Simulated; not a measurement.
# Si₂P (quartet): PBE, BLYP, r2SCAN, B97M-V, PBE0, B3LYP over vertical spin and charge gaps, def2-QZVPP

How well do these functionals follow the top wave-function level for Si₂P (quartet) over vertical spin and charge gaps?

The runs use an electronic-structure code, Gaussian basis; def2-QZVPP, all electrons in the functionals.

The runs, in order: PBE, BLYP, r2SCAN, B97M-V, PBE0, B3LYP, at charge 0, quartet; charge 0, doublet; charge 0, sextet; charge 1, triplet; charge 1, quintet.

3 further runs of the same task are left out: 1 that didn't finish, 2 set aside as unsound or not needed. Runs told in other sessions of the task aren't counted.

## Step 1: The system

The geometry is a PBE0/def2-TZVP stationary point (not a proven minimum).

3 atoms, charge 0, spin multiplicity 4.

Atoms are counted from 1 here; the program's logs count them from 0.

Bond lengths: P1–Si2 2.102 Å, Si2–Si3 2.227 Å. Angles: P1–Si2–Si3 180.0°.

Geometry (Å):

```xyz
3

P     0.0000    0.0000   -2.1439
Si    0.0000    0.0000   -0.0417
Si    0.0000    0.0000    2.1856
```

No dispersion term is added; B97M-V holds VV10 nonlocal correlation. B3LYP takes the VWN-RPA correlation.

The geometry shown and the zero of energy belong to the point charge 0, quartet. The yardstick, UCCSD(T), and other wave-function levels (R restricted, U unrestricted, valence and pair active spaces) come from earlier runs.

## Step 2: PBE, charge 0, quartet

The input, in.yaml:

```yaml
crystal:
  periodic: [false, false, false]
  atoms:
    - {symbol: P, position_ang: [0.000000, 0.000000, -2.143900]}
    - {symbol: Si, position_ang: [0.000000, 0.000000, -0.041700]}
    - {symbol: Si, position_ang: [0.000000, 0.000000, 2.185600]}
basis:
  gaussian: {orbitals: "def2-QZVPP.json"}
magnetization: {spin_polarized: true, initial_magnetization: 3}
hamiltonian: {xc: {name: PBE}}
output: {orbitals: {seedname: orbitals}}
```

The run is started by

```console
> dft run in.yaml --threads 1 --pin off --events-out ev --progress --plain --max-ram 2393MiB
```

The log of the run:

```text
Functional definition: PBE
  name "PBE"
  cite "Perdew, Burke & Ernzerhof, Phys. Rev. Lett. 77, 3865 (1996) doi:10.1103/PhysRevLett.77.3865"
  parent pbe
  parameter kappa = 0.804
  parameter beta = 0.06672455060314922
  exchange = pbe_x(kappa = kappa, mu = beta*pi^2/3)
  correlation = pbe_c(beta = beta)
1048 factors; their error is unknown
mean field evaluation 1: about -25027.8524 eV, gradient 1.3e1 eV
mean field evaluation 2: about -25024.8711 eV, gradient 2.3e1 eV
mean field evaluation 4: about -25029.1857 eV, gradient 2.9e0 eV
mean field evaluation 8: about -25029.2570 eV, gradient 1.5e-1 eV
mean field evaluation 16: about -25029.2517 eV, gradient 8.5e-5 eV
mean field evaluation 32: about -25028.7715 eV, gradient 6.6e-4 eV
mean field evaluation 64: about -25027.7600 eV, gradient 1.0e1 eV
mean field -25029.25174582 eV, -919.8080362226 hartree, gradient 1.8e-5 eV, S^2 3.768941; 7 other end points of the search recorded, 0 dependent functions left out
reference -25029.25178243 eV, -919.8080375680 hartree; 23, 20 occupied and 187, 190 virtual orbitals, 1048 factors
Total energy: -25029.25178243 eV, -919.8080375680 hartree
```

It took 28 s on 1 thread of Arm Neoverse V1, shared host; peak memory 0.57 GiB.

From the report: ⟨S²⟩ of the determinant 3.769 (pure quartet: 3.75).

## Step 3: PBE, charge 0, doublet

Edit in.yaml of step 2 so:

```diff
@@ -8,3 +8,3 @@
   gaussian: {orbitals: "def2-QZVPP.json"}
-magnetization: {spin_polarized: true, initial_magnetization: 3}
+magnetization: {spin_polarized: true, initial_magnetization: 1}
 hamiltonian: {xc: {name: PBE}}
```

Launched as before.

The log of the run, shortened:

```text
Functional definition: PBE
  name "PBE"
  cite "Perdew, Burke & Ernzerhof, Phys. Rev. Lett. 77, 3865 (1996) doi:10.1103/PhysRevLett.77.3865"
  parent pbe
[...]
1048 factors; their error is unknown
[...]
mean field -25029.92924012 eV, -919.8329336791 hartree, gradient 9.6e-6 eV, S^2 0.778820; 13 other end points of the search recorded, 0 dependent functions left out
reference -25029.92927440 eV, -919.8329349388 hartree; 22, 21 occupied and 188, 189 virtual orbitals, 1048 factors
Total energy: -25029.92927440 eV, -919.8329349388 hartree
```

It took 66 s on 1 thread of Arm Neoverse V1, shared host; peak memory 0.64 GiB.

From the report: ⟨S²⟩ of the determinant 0.779 (pure doublet: 0.75).

From charge 0, quartet: -65.4 kJ/mol.

## Step 4: PBE, charge 0, sextet

Edit in.yaml of step 3 so:

```diff
@@ -8,3 +8,3 @@
   gaussian: {orbitals: "def2-QZVPP.json"}
-magnetization: {spin_polarized: true, initial_magnetization: 1}
+magnetization: {spin_polarized: true, initial_magnetization: 5}
 hamiltonian: {xc: {name: PBE}}
```

The command is unchanged.

The log of the run, shortened:

```text
Functional definition: PBE
  name "PBE"
  cite "Perdew, Burke & Ernzerhof, Phys. Rev. Lett. 77, 3865 (1996) doi:10.1103/PhysRevLett.77.3865"
  parent pbe
[...]
1048 factors; their error is unknown
[...]
mean field -25026.08411076 eV, -919.6916277815 hartree, gradient 3.3e-6 eV, S^2 8.776772; 15 other end points of the search recorded, 0 dependent functions left out
reference -25026.08414956 eV, -919.6916292074 hartree; 24, 19 occupied and 186, 191 virtual orbitals, 1048 factors
Total energy: -25026.08414956 eV, -919.6916292074 hartree
```

It took 63 s on 1 thread of Arm Neoverse V1, shared host; peak memory 0.64 GiB.

From the report: ⟨S²⟩ of the determinant 8.777 (pure sextet: 8.75).

From charge 0, quartet: +305.6 kJ/mol.

## Step 5: PBE, charge 1, triplet

Edit in.yaml of step 4 so:

```diff
@@ -8,3 +8,4 @@
   gaussian: {orbitals: "def2-QZVPP.json"}
-magnetization: {spin_polarized: true, initial_magnetization: 5}
+total_charge: 1
+magnetization: {spin_polarized: true, initial_magnetization: 2}
 hamiltonian: {xc: {name: PBE}}
```

Launched as before.

The log of the run, shortened:

```text
Functional definition: PBE
  name "PBE"
  cite "Perdew, Burke & Ernzerhof, Phys. Rev. Lett. 77, 3865 (1996) doi:10.1103/PhysRevLett.77.3865"
  parent pbe
[...]
1048 factors; their error is unknown
[...]
mean field -25021.44732282 eV, -919.5212289677 hartree, gradient 1.4e-5 eV, S^2 2.021255; 9 other end points of the search recorded, 0 dependent functions left out
reference -25021.44736379 eV, -919.5212304731 hartree; 22, 20 occupied and 188, 190 virtual orbitals, 1048 factors
Total energy: -25021.44736379 eV, -919.5212304731 hartree
```

Wall time 68 s (1 thread of Arm Neoverse V1, shared host); peak memory 0.58 GiB.

From the report: ⟨S²⟩ of the determinant 2.021 (pure triplet: 2.00).

From charge 0, quartet: +753.0 kJ/mol.

## Step 6: PBE, charge 1, quintet

Edit in.yaml of step 5 so:

```diff
@@ -9,3 +9,3 @@
 total_charge: 1
-magnetization: {spin_polarized: true, initial_magnetization: 2}
+magnetization: {spin_polarized: true, initial_magnetization: 4}
 hamiltonian: {xc: {name: PBE}}
```

Launched as before.

The log of the run:

```text
Functional definition: PBE
  name "PBE"
  cite "Perdew, Burke & Ernzerhof, Phys. Rev. Lett. 77, 3865 (1996) doi:10.1103/PhysRevLett.77.3865"
  parent pbe
  parameter kappa = 0.804
  parameter beta = 0.06672455060314922
  exchange = pbe_x(kappa = kappa, mu = beta*pi^2/3)
  correlation = pbe_c(beta = beta)
1048 factors; their error is unknown
mean field evaluation 1: about -25013.8155 eV, gradient 2.8e1 eV
mean field evaluation 2: about -24947.0784 eV, gradient 8.4e1 eV
mean field evaluation 4: about -25018.9670 eV, gradient 1.4e1 eV
mean field evaluation 8: about -25020.6863 eV, gradient 1.0e-1 eV
mean field evaluation 16: about -25020.6819 eV, gradient 6.5e-5 eV
mean field evaluation 32: about -25020.2413 eV, gradient 3.9e-5 eV
mean field -25020.68188734 eV, -919.4930997323 hartree, gradient 7.5e-6 eV, S^2 6.020176; 5 other end points of the search recorded, 0 dependent functions left out
reference -25020.68193219 eV, -919.4931013808 hartree; 23, 19 occupied and 187, 191 virtual orbitals, 1048 factors
Total energy: -25020.68193219 eV, -919.4931013808 hartree
```

Run time: 24 s. Hardware: 1 thread of Arm Neoverse V1, shared host; peak memory 0.49 GiB.

From the report: ⟨S²⟩ of the determinant 6.020 (pure quintet: 6.00).

From charge 0, quartet: +826.9 kJ/mol.

## Step 7: BLYP, charge 0, quartet

Edit in.yaml of step 6 so:

```diff
@@ -8,5 +8,3 @@
   gaussian: {orbitals: "def2-QZVPP.json"}
-total_charge: 1
-magnetization: {spin_polarized: true, initial_magnetization: 4}
-hamiltonian: {xc: {name: PBE}}
-output: {orbitals: {seedname: orbitals}}
+magnetization: {spin_polarized: true, initial_magnetization: 3}
+hamiltonian: {xc: {name: BLYP}}
```

The command is unchanged.

The log of the run, shortened:

```text
Functional definition: BLYP
  name "BLYP"
  cite "Becke, Phys. Rev. A 38, 3098 (1988) doi:10.1103/PhysRevA.38.3098"
  cite "Lee, Yang & Parr, Phys. Rev. B 37, 785 (1988) doi:10.1103/PhysRevB.37.785"
[...]
1048 factors; their error is unknown
[...]
mean field -25041.69384318 eV, -920.2652748673 hartree, gradient 1.9e-5 eV, S^2 3.764314; 8 other end points of the search recorded, 0 dependent functions left out
reference -25041.69411792 eV, -920.2652849637 hartree; 23, 20 occupied and 187, 190 virtual orbitals, 1048 factors
Total energy: -25041.69411792 eV, -920.2652849637 hartree
```

Wall time 36 s (1 thread of Arm Neoverse V1, shared host); peak memory 0.57 GiB.

From the report: ⟨S²⟩ of the determinant 3.764 (pure quartet: 3.75).

## Step 8: BLYP, charge 0, doublet

Edit in.yaml of step 7 so:

```diff
@@ -8,3 +8,3 @@
   gaussian: {orbitals: "def2-QZVPP.json"}
-magnetization: {spin_polarized: true, initial_magnetization: 3}
+magnetization: {spin_polarized: true, initial_magnetization: 1}
 hamiltonian: {xc: {name: BLYP}}
```

Launched as before.

The log of the run, shortened:

```text
Functional definition: BLYP
  name "BLYP"
  cite "Becke, Phys. Rev. A 38, 3098 (1988) doi:10.1103/PhysRevA.38.3098"
  cite "Lee, Yang & Parr, Phys. Rev. B 37, 785 (1988) doi:10.1103/PhysRevB.37.785"
[...]
1048 factors; their error is unknown
[...]
mean field -25042.50124696 eV, -920.2949464088 hartree, gradient 7.1e-6 eV, S^2 0.762231; 12 other end points of the search recorded, 0 dependent functions left out
reference -25042.50151649 eV, -920.2949563137 hartree; 22, 21 occupied and 188, 189 virtual orbitals, 1048 factors
Total energy: -25042.50151649 eV, -920.2949563137 hartree
```

Run time: 55 s. Hardware: 1 thread of Arm Neoverse V1, shared host; peak memory 0.59 GiB.

From the report: ⟨S²⟩ of the determinant 0.762 (pure doublet: 0.75).

From charge 0, quartet: -77.9 kJ/mol.

## Step 9: BLYP, charge 0, sextet

Edit in.yaml of step 8 so:

```diff
@@ -8,3 +8,3 @@
   gaussian: {orbitals: "def2-QZVPP.json"}
-magnetization: {spin_polarized: true, initial_magnetization: 1}
+magnetization: {spin_polarized: true, initial_magnetization: 5}
 hamiltonian: {xc: {name: BLYP}}
```

Same command.

The log of the run, shortened:

```text
Functional definition: BLYP
  name "BLYP"
  cite "Becke, Phys. Rev. A 38, 3098 (1988) doi:10.1103/PhysRevA.38.3098"
  cite "Lee, Yang & Parr, Phys. Rev. B 37, 785 (1988) doi:10.1103/PhysRevB.37.785"
[...]
1048 factors; their error is unknown
[...]
mean field -25038.34801652 eV, -920.1423180051 hartree, gradient 2.7e-6 eV, S^2 8.763325; 14 other end points of the search recorded, 0 dependent functions left out
reference -25038.34829177 eV, -920.1423281205 hartree; 24, 19 occupied and 186, 191 virtual orbitals, 1048 factors
Total energy: -25038.34829177 eV, -920.1423281205 hartree
```

It took 93 s on 1 thread of Arm Neoverse V1, shared host; peak memory 0.63 GiB.

From the report: ⟨S²⟩ of the determinant 8.763 (pure sextet: 8.75).

From charge 0, quartet: +322.8 kJ/mol.

## Step 10: BLYP, charge 1, triplet

Edit in.yaml of step 9 so:

```diff
@@ -8,3 +8,4 @@
   gaussian: {orbitals: "def2-QZVPP.json"}
-magnetization: {spin_polarized: true, initial_magnetization: 5}
+total_charge: 1
+magnetization: {spin_polarized: true, initial_magnetization: 2}
 hamiltonian: {xc: {name: BLYP}}
```

The command is unchanged.

The log of the run, shortened:

```text
Functional definition: BLYP
  name "BLYP"
  cite "Becke, Phys. Rev. A 38, 3098 (1988) doi:10.1103/PhysRevA.38.3098"
  cite "Lee, Yang & Parr, Phys. Rev. B 37, 785 (1988) doi:10.1103/PhysRevB.37.785"
[...]
1048 factors; their error is unknown
[...]
mean field -25034.18477853 eV, -919.9893218310 hartree, gradient 2.0e-5 eV, S^2 2.014321; 10 other end points of the search recorded, 0 dependent functions left out
reference -25034.18506832 eV, -919.9893324808 hartree; 22, 20 occupied and 188, 190 virtual orbitals, 1048 factors
Total energy: -25034.18506832 eV, -919.9893324808 hartree
```

Run time: 80 s. Hardware: 1 thread of Arm Neoverse V1, shared host; peak memory 0.63 GiB.

From the report: ⟨S²⟩ of the determinant 2.014 (pure triplet: 2.00).

From charge 0, quartet: +724.5 kJ/mol.

## Step 11: BLYP, charge 1, quintet

Edit in.yaml of step 10 so:

```diff
@@ -9,3 +9,3 @@
 total_charge: 1
-magnetization: {spin_polarized: true, initial_magnetization: 2}
+magnetization: {spin_polarized: true, initial_magnetization: 4}
 hamiltonian: {xc: {name: BLYP}}
```

Launched as before.

The log of the run:

```text
Functional definition: BLYP
  name "BLYP"
  cite "Becke, Phys. Rev. A 38, 3098 (1988) doi:10.1103/PhysRevA.38.3098"
  cite "Lee, Yang & Parr, Phys. Rev. B 37, 785 (1988) doi:10.1103/PhysRevB.37.785"
  parameter beta = 0.0042
  parameter a = 0.04918
  parameter b = 0.132
  parameter c = 0.2533
  parameter d = 0.349
  exchange = b88_x(beta = beta)
  correlation = lyp_c(a = a, b = b, c = c, d = d)
1048 factors; their error is unknown
mean field evaluation 1: about -25026.0916 eV, gradient 2.9e1 eV
mean field evaluation 2: about -24956.6987 eV, gradient 8.5e1 eV
mean field evaluation 4: about -25031.3044 eV, gradient 1.5e1 eV
mean field evaluation 8: about -25033.2449 eV, gradient 1.2e-1 eV
mean field evaluation 16: about -25033.2400 eV, gradient 1.9e-4 eV
mean field evaluation 32: about -25031.5148 eV, gradient 1.1e1 eV
mean field -25033.23997754 eV, -919.9546010350 hartree, gradient 1.2e-5 eV, S^2 6.013127; 5 other end points of the search recorded, 0 dependent functions left out
reference -25033.24027199 eV, -919.9546118558 hartree; 23, 19 occupied and 187, 191 virtual orbitals, 1048 factors
Total energy: -25033.24027199 eV, -919.9546118558 hartree
```

It took 26 s on 1 thread of Arm Neoverse V1, shared host; peak memory 0.49 GiB.

From the report: ⟨S²⟩ of the determinant 6.013 (pure quintet: 6.00).

From charge 0, quartet: +815.7 kJ/mol.

## Step 12: r2SCAN, charge 0, quartet

Edit in.yaml of step 11 so:

```diff
@@ -8,4 +8,3 @@
   gaussian: {orbitals: "def2-QZVPP.json"}
-total_charge: 1
-magnetization: {spin_polarized: true, initial_magnetization: 4}
-hamiltonian: {xc: {name: BLYP}}
+magnetization: {spin_polarized: true, initial_magnetization: 3}
+hamiltonian: {xc: {name: r2SCAN}}
```

Same command.

The log of the run, shortened:

```text
Functional definition: r2SCAN
  name "r2SCAN"
  cite "Furness, Kaplan, Ning, Perdew & Sun, J. Phys. Chem. Lett. 11, 8208 (2020) doi:10.1021/acs.jpclett.0c02405"
  cite "Furness, Kaplan, Ning, Perdew & Sun, J. Phys. Chem. Lett. 11, 9248 (2020) doi:10.1021/acs.jpclett.0c03077"
  parent r2scan
[...]
1048 factors; their error is unknown
[...]
mean field -25039.13282012 eV, -920.1711590056 hartree, gradient 4.1e-5 eV, S^2 3.796940; 6 other end points of the search recorded, 0 dependent functions left out
reference -25039.13283718 eV, -920.1711596324 hartree; 23, 20 occupied and 187, 190 virtual orbitals, 1048 factors
Total energy: -25039.13283718 eV, -920.1711596324 hartree
```

It took 72 s on 1 thread of Arm Neoverse V1, shared host; peak memory 0.58 GiB.

From the report: ⟨S²⟩ of the determinant 3.797 (pure quartet: 3.75).

## Step 13: r2SCAN, charge 0, doublet

Edit in.yaml of step 12 so:

```diff
@@ -8,3 +8,3 @@
   gaussian: {orbitals: "def2-QZVPP.json"}
-magnetization: {spin_polarized: true, initial_magnetization: 3}
+magnetization: {spin_polarized: true, initial_magnetization: 1}
 hamiltonian: {xc: {name: r2SCAN}}
```

The command is unchanged.

The log of the run, shortened:

```text
Functional definition: r2SCAN
  name "r2SCAN"
  cite "Furness, Kaplan, Ning, Perdew & Sun, J. Phys. Chem. Lett. 11, 8208 (2020) doi:10.1021/acs.jpclett.0c02405"
  cite "Furness, Kaplan, Ning, Perdew & Sun, J. Phys. Chem. Lett. 11, 9248 (2020) doi:10.1021/acs.jpclett.0c03077"
  parent r2scan
[...]
1048 factors; their error is unknown
[...]
mean field -25039.64878947 eV, -920.1901205293 hartree, gradient 2.8e-5 eV, S^2 1.193178; 12 other end points of the search recorded, 0 dependent functions left out
reference -25039.64880635 eV, -920.1901211497 hartree; 22, 21 occupied and 188, 189 virtual orbitals, 1048 factors
Total energy: -25039.64880635 eV, -920.1901211497 hartree
```

It took 2.3 min on 1 thread of Arm Neoverse V1, shared host; peak memory 0.68 GiB.

From the report: ⟨S²⟩ of the determinant 1.193 (pure doublet: 0.75).

From charge 0, quartet: -49.8 kJ/mol.

## Step 14: r2SCAN, charge 0, sextet

Edit in.yaml of step 13 so:

```diff
@@ -8,3 +8,3 @@
   gaussian: {orbitals: "def2-QZVPP.json"}
-magnetization: {spin_polarized: true, initial_magnetization: 1}
+magnetization: {spin_polarized: true, initial_magnetization: 5}
 hamiltonian: {xc: {name: r2SCAN}}
```

Same command.

The log of the run, shortened:

```text
Functional definition: r2SCAN
  name "r2SCAN"
  cite "Furness, Kaplan, Ning, Perdew & Sun, J. Phys. Chem. Lett. 11, 8208 (2020) doi:10.1021/acs.jpclett.0c02405"
  cite "Furness, Kaplan, Ning, Perdew & Sun, J. Phys. Chem. Lett. 11, 9248 (2020) doi:10.1021/acs.jpclett.0c03077"
  parent r2scan
[...]
1048 factors; their error is unknown
[...]
mean field -25036.03234416 eV, -920.0572186156 hartree, gradient 1.2e-5 eV, S^2 8.811328; 11 other end points of the search recorded, 0 dependent functions left out
reference -25036.03236139 eV, -920.0572192487 hartree; 24, 19 occupied and 186, 191 virtual orbitals, 1048 factors
Total energy: -25036.03236139 eV, -920.0572192487 hartree
```

It took 2.7 min on 1 thread of Arm Neoverse V1, shared host; peak memory 0.69 GiB.

From the report: ⟨S²⟩ of the determinant 8.811 (pure sextet: 8.75).

From charge 0, quartet: +299.2 kJ/mol.

## Step 15: r2SCAN, charge 1, triplet

Edit in.yaml of step 14 so:

```diff
@@ -8,3 +8,4 @@
   gaussian: {orbitals: "def2-QZVPP.json"}
-magnetization: {spin_polarized: true, initial_magnetization: 5}
+total_charge: 1
+magnetization: {spin_polarized: true, initial_magnetization: 2}
 hamiltonian: {xc: {name: r2SCAN}}
```

Same command.

The log of the run, shortened:

```text
Functional definition: r2SCAN
  name "r2SCAN"
  cite "Furness, Kaplan, Ning, Perdew & Sun, J. Phys. Chem. Lett. 11, 8208 (2020) doi:10.1021/acs.jpclett.0c02405"
  cite "Furness, Kaplan, Ning, Perdew & Sun, J. Phys. Chem. Lett. 11, 9248 (2020) doi:10.1021/acs.jpclett.0c03077"
  parent r2scan
[...]
1048 factors; their error is unknown
[...]
mean field -25031.18722889 eV, -919.8791639137 hartree, gradient 1.8e-5 eV, S^2 2.272613; 11 other end points of the search recorded, 0 dependent functions left out
reference -25031.18724708 eV, -919.8791645820 hartree; 22, 20 occupied and 188, 190 virtual orbitals, 1048 factors
Total energy: -25031.18724708 eV, -919.8791645820 hartree
```

It took 2.5 min on 1 thread of Arm Neoverse V1, shared host; peak memory 0.69 GiB.

From the report: ⟨S²⟩ of the determinant 2.273 (pure triplet: 2.00).

From charge 0, quartet: +766.6 kJ/mol.

## Step 16: r2SCAN, charge 1, quintet

Edit in.yaml of step 15 so:

```diff
@@ -9,3 +9,3 @@
 total_charge: 1
-magnetization: {spin_polarized: true, initial_magnetization: 2}
+magnetization: {spin_polarized: true, initial_magnetization: 4}
 hamiltonian: {xc: {name: r2SCAN}}
```

Launched as before.

The log of the run, shortened:

```text
Functional definition: r2SCAN
  name "r2SCAN"
  cite "Furness, Kaplan, Ning, Perdew & Sun, J. Phys. Chem. Lett. 11, 8208 (2020) doi:10.1021/acs.jpclett.0c02405"
  cite "Furness, Kaplan, Ning, Perdew & Sun, J. Phys. Chem. Lett. 11, 9248 (2020) doi:10.1021/acs.jpclett.0c03077"
  parent r2scan
[...]
1048 factors; their error is unknown
[...]
mean field -25030.52366299 eV, -919.8547783168 hartree, gradient 1.9e-5 eV, S^2 6.042888; 5 other end points of the search recorded, 0 dependent functions left out
reference -25030.52368166 eV, -919.8547790027 hartree; 23, 19 occupied and 187, 191 virtual orbitals, 1048 factors
Total energy: -25030.52368166 eV, -919.8547790027 hartree
```

It took 71 s on 1 thread of Arm Neoverse V1, shared host; peak memory 0.58 GiB.

From the report: ⟨S²⟩ of the determinant 6.043 (pure quintet: 6.00).

From charge 0, quartet: +830.7 kJ/mol.

## Step 17: B97M-V, charge 0, quartet

Edit in.yaml of step 16 so:

```diff
@@ -8,4 +8,3 @@
   gaussian: {orbitals: "def2-QZVPP.json"}
-total_charge: 1
-magnetization: {spin_polarized: true, initial_magnetization: 4}
-hamiltonian: {xc: {name: r2SCAN}}
+magnetization: {spin_polarized: true, initial_magnetization: 3}
+hamiltonian: {xc: {name: B97M-V}}
```

Same command.

The log of the run, shortened:

```text
Functional definition: B97M-V
  name "B97M-V"
  cite "Mardirossian & Head-Gordon, J. Chem. Phys. 142, 074111 (2015) doi:10.1063/1.4907719"
  cite "Becke, J. Chem. Phys. 107, 8554 (1997) doi:10.1063/1.475007"
  cite "Vydrov & Van Voorhis, J. Chem. Phys. 133, 244103 (2010) doi:10.1063/1.3521275"
  # Of w^i u^j: cxij and so on, Table III.
[...]
  gx(w, u) = cx00 + cx01*u + cx02*u^2 + (cx10 + cx11*u)*w
  gss(w, u) = css00 + css02*u^2 + css10*w + (css32*w^3 + css42*w^4)*u^2
  gos(w, u) = cos00 + cos01*u + cos03*u^3 + cos10*w + cos32*w^3*u^2
[...]
      + integral(e_c_pw_mod_opposite_spin*gos(b97_w_opposite, b97_u_opposite)) + vv10(b, c)
1048 factors; their error is unknown
[...]
mean field -25034.81972480 eV, -920.0126556761 hartree, gradient 9.3e-6 eV, S^2 3.774414; 7 other end points of the search recorded, 0 dependent functions left out
reference -25034.81977678 eV, -920.0126575864 hartree; 23, 20 occupied and 187, 190 virtual orbitals, 1048 factors
Total energy: -25034.81977678 eV, -920.0126575864 hartree
```

Wall time 75 s (1 thread of Arm Neoverse V1, shared host); peak memory 0.61 GiB.

From the report: ⟨S²⟩ of the determinant 3.774 (pure quartet: 3.75).

(Part 1 of 2 ends here.)
